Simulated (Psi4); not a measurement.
# C2H2F2 (vinylidene fluoride): B3LYP/aug-cc-pVDZ

Aim: the energy change on altering one bond length of C2H2F2 (vinylidene fluoride) at B3LYP/aug-cc-pVDZ, from 2 runs. 

Program for the calculation: Psi4 1.11.

2 further runs of the same task are left out: 1 that didn't finish, 1 set aside as unsound or not needed.

**Measured values to compare with.**

NIST CCCBDB quotes, for the gas: dipole moment 1.38 D.

The runs below are set against these values where they give the same quantity.

**1. The molecule**

C2H2F2 has 6 atoms, charge 0, and is taken as a singlet. SMILES: `C=C(F)F`. The coordinates come from a PBE0-D4/def2-TZVP relaxation.

Bond lengths: C1–C2 1.315 Å, C2–F3 1.313 Å, C2–F4 1.313 Å, C1–H5 1.079 Å, C1–H6 1.079 Å. Angles: C1–C2–F3 125.2°, C1–C2–F4 125.2°, F3–C2–F4 109.6°, C2–C1–H5 119.7°, C2–C1–H6 119.7°, H5–C1–H6 120.6°.

**2. Energy and forces at B3LYP/aug-cc-pVDZ**

The input, c2h2f2.inp:

```
memory 1.6 GB

molecule {
  0 1
  C     -0.115900     0.471000    -0.544400
  C      0.105000    -0.394600     0.420100
  F     -0.454900    -0.363600     1.607600
  F      0.919200    -1.422100     0.343000
  H      0.394200     0.360600    -1.488400
  H     -0.805600     1.284800    -0.384200
  symmetry c1
  no_reorient
  no_com
}

set puream true
set e_convergence 1e-09
set d_convergence 1e-08
set scf_type pk
set dft_radial_points 99
set dft_spherical_points 590

e_tot, wfn = gradient("b3lyp/aug-cc-pVDZ", return_wfn=True)
oeprop(wfn, "WIBERG_LOWDIN_INDICES", "MULLIKEN_CHARGES", "MAYER_INDICES", title="B3LYP")
```

Run with:

```console
$ psi4 c2h2f2.inp c2h2f2.out -n 1
```

c2h2f2.out:

```text
[...]
  Running in c1 symmetry.
[...]
  Nuclear repulsion =  118.253191627133290
[...]
  Multiplicity = 1
[...]
  Nalpha       = 16
  Nbeta        = 16
[...]
    Number of basis functions: 110
[...]
   @RKS iter   1:  -276.82445129541787   -1.27752e-01   6.75953e-03 ADIIS/DIIS
[...]
   @RKS iter  11:  -277.10284074324238   -1.53477e-12   1.53066e-09 DIIS
[...]
    Orbital Energies [Eh]
    ---------------------
    Doubly Occupied:
       1A    -24.759573     2A    -24.759566     3A    -10.367643
       4A    -10.200962     5A     -1.314181     6A     -1.251818
       7A     -0.799310     8A     -0.660116     9A     -0.599852
      10A     -0.541767    11A     -0.537306    12A     -0.463676
      13A     -0.459654    14A     -0.448851    15A     -0.424900
      16A     -0.278573
[...]
  @RKS Final Energy:  -277.10284074324238
   => Energetics <=
    Nuclear Repulsion Energy =            118.2531916271332904
    One-Electron Energy =                -616.1241604237927731
    Two-Electron Energy =                 247.0338215809324254
    DFT Exchange-Correlation Energy =     -26.2656935275153351
    Empirical Dispersion Energy =           0.0000000000000000
    VV10 Nonlocal Energy =                  0.0000000000000000
    Total Energy =                       -277.1028407432423819
[...]
 Multipole Moments:
 ------------------------------------------------------------------------------------
     Multipole            Electronic (a.u.)      Nuclear  (a.u.)        Total (a.u.)
 ------------------------------------------------------------------------------------
 L = 1.  Multiply by 2.5417464519 to convert [e a0] to [Debye]
 Dipole X            :         -7.0784423            6.9955771           -0.0828652
 Dipole Y            :         26.7193635          -26.3947497            0.3246138
 Dipole Z            :        -28.5885726           28.2268391           -0.3617335
 Magnitude           :                                                    0.4930435
[...]
  -Total Gradient:
     Atom            X                  Y                   Z
    ------   -----------------  -----------------  -----------------
       1        0.001376577745    -0.005335698828     0.005924034618
       2        0.001144543096    -0.004487271563     0.004998627552
       3        0.007537328669    -0.000359605380    -0.016082470516
       4       -0.010992853485     0.013909404224     0.000978397963
       5       -0.002040198062     0.000066131554     0.004402301852
       6        0.002973176373    -0.003787183222    -0.000227436086
[...]
  Mulliken Charges: (a.u.)
   Center  Symbol    Alpha    Beta     Spin     Total
       1     C     2.68745  2.68745  0.00000  0.62510
       2     C     2.44893  2.44893  0.00000  1.10215
       3     F     4.69639  4.69639  0.00000 -0.39279
       4     F     4.69640  4.69640  0.00000 -0.39280
       5     H     0.73544  0.73544  0.00000 -0.47088
       6     H     0.73539  0.73539  0.00000 -0.47079
   Total alpha = 16.00000, Total beta = 16.00000, Total charge =  0.00000
  Mayer Bond Indices:
[...]
```

Run time: 64 s. Hardware: 1 thread of Intel Xeon Platinum 8259CL at 2.50GHz (Skylake/Cascade Lake), shared host; peak memory 0.55 GiB.

**3. The distorted shape: the energy at B3LYP/aug-cc-pVDZ**

The input, c2h2f2.py:

```python
import psi4

psi4.set_memory(1600000000)
psi4.set_num_threads(1)
psi4.set_output_file('psi4.out', False)

molecule = psi4.geometry("""
0 1
C
C 1 1.314656
F 2 1.7072 1 125.18535
F 2 1.313249 1 125.188 3 -179.99944
H 1 1.078669 2 119.68351 4 0.00229
H 1 1.078712 5 120.63326 2 -179.99501
symmetry c1
""")

psi4.set_options({
    'basis': 'aug-cc-pVDZ',
    'puream': True,
    'e_convergence': 1e-09,
    'd_convergence': 1e-08,
    'scf_type': 'pk',
    'dft_radial_points': 99,
    'dft_spherical_points': 590,
})

e_tot, wfn = psi4.energy("B3LYP", return_wfn=True)
psi4.oeprop(wfn, "MAYER_INDICES", "QUADRUPOLE", "DIPOLE")
print(f'total energy {e_tot:.8f} hartree = {e_tot * 27.211386:.5f} eV')
for k, v in sorted(psi4.core.scalar_variables().items()):
    print(f'{k:45s} {v:18.10f}')
```

Run with:

```console
$ python c2h2f2.py
```

psi4.out:

```text
[...]
  Running in c1 symmetry.
[...]
  Nuclear repulsion =  108.618774802423445
[...]
  Multiplicity = 1
[...]
  Nalpha       = 16
  Nbeta        = 16
[...]
    Number of basis functions: 110
[...]
   @RKS iter   1:  -276.79004752384543   -4.53034e-01   6.63201e-03 DIIS/ADIIS
[...]
   @RKS iter  12:  -277.05164741583457   -4.60432e-12   1.23402e-09 DIIS
[...]
    Orbital Energies [Eh]
    ---------------------
    Doubly Occupied:
       1A    -24.792169     2A    -24.707523     3A    -10.392098
       4A    -10.235648     5A     -1.308500     6A     -1.141380
       7A     -0.822114     8A     -0.658005     9A     -0.555377
      10A     -0.542019    11A     -0.532373    12A     -0.460489
      13A     -0.435315    14A     -0.401973    15A     -0.392357
      16A     -0.310147
[...]
  @RKS Final Energy:  -277.05164741583457
   => Energetics <=
    Nuclear Repulsion Energy =            108.6187748024234452
    One-Electron Energy =                -597.1974030660639983
    Two-Electron Energy =                 237.6663538161782867
    DFT Exchange-Correlation Energy =     -26.1393729683722817
    Empirical Dispersion Energy =           0.0000000000000000
    VV10 Nonlocal Energy =                  0.0000000000000000
    Total Energy =                       -277.0516474158345659
[...]
 Multipole Moments:
 ------------------------------------------------------------------------------------
     Multipole            Electronic (a.u.)      Nuclear  (a.u.)        Total (a.u.)
 ------------------------------------------------------------------------------------
 L = 1.  Multiply by 2.5417464519 to convert [e a0] to [Debye]
 Dipole X            :         -0.0000590            0.0000857            0.0000266
 Dipole Y            :          0.2737272            0.3026054            0.5763327
 Dipole Z            :          4.0818845           -5.1058613           -1.0239769
 Magnitude           :                                                    1.1750268
 L = 2.  Multiply by 1.3450342976 to convert [e a0^2] to [Debye ang]
 Quadrupole XX       :        -17.0650258            0.0000000          -17.0650258
 Quadrupole XY       :          0.0004346           -0.0004466           -0.0000120
[...]
```

Standard output:

```text
total energy -277.05164742 hartree = -7538.95932 eV
CURRENT ENERGY                                   -277.0516474158
CURRENT REFERENCE ENERGY                         -277.0516474158
DD SOLVATION ENERGY                                 0.0000000000
DFT FUNCTIONAL TOTAL ENERGY                      -277.0516474158
DFT TOTAL ENERGY                                 -277.0516474158
DFT VV10 ENERGY                                     0.0000000000
DFT XC ENERGY                                     -26.1393729684
GRID ELECTRONS ALPHA                               16.0000000712
GRID ELECTRONS BETA                                16.0000000712
GRID ELECTRONS TOTAL                               32.0000001424
NUCLEAR REPULSION ENERGY                          108.6187748024
ONE-ELECTRON ENERGY                              -597.1974030661
PCM POLARIZATION ENERGY                             0.0000000000
PE ENERGY                                           0.0000000000
SCF ITERATION ENERGY                             -277.0516474158
SCF ITERATIONS                                     12.0000000000
SCF TOTAL ENERGY                                 -277.0516474158
TWO-ELECTRON ENERGY                               237.6663538162
XC GRID RADIAL POINTS                              99.0000000000
XC GRID SPHERICAL POINTS                          590.0000000000
XC GRID TOTAL POINTS                           339397.0000000000
```

Run time: 50 s. Hardware: 1 thread of Intel Xeon Platinum 8259CL at 2.50GHz (Skylake/Cascade Lake), shared host; peak memory 0.55 GiB.

**4. Outcome**

Level: B3LYP/aug-cc-pVDZ.

| quantity | value |
| --- | --- |
| first shape: total energy | -277.10284 Eh |
| first shape: dipole moment | 1.25 D |
| first shape: HOMO energy | -7.58 eV |
| first shape: LUMO energy | -0.24 eV |
| first shape: HOMO–LUMO gap | 7.34 eV |
| first shape: largest force on an atom | 0.914 eV/Å |
| distorted shape: total energy | -277.05165 Eh |
| distorted shape: dipole moment | 2.99 D |
| distorted shape: HOMO energy | -8.44 eV |
| distorted shape: LUMO energy | -1.96 eV |
| distorted shape: HOMO–LUMO gap | 6.48 eV |
| energy change with the C2–F3 bond stretched from 1.313 to 1.707 Å | 1.393 eV |

What this shows: With the C2–F3 bond stretched from 1.313 to 1.707 Å the energy rises by 1.39 eV (32 kcal/mol). The first shape isn't relaxed at this level, so the change isn't measured from a minimum. The largest force (first shape) is 0.91 eV/Å: the shape isn't a stationary point for this species at this level. Mulliken charges (first shape) run from -0.47 on H5 to +1.10 on C2; in a basis this large or diffuse they mean little. The measured dipole moment is 1.38 D (NIST CCCBDB); the computed value is 0.13 D (9 %) too low.
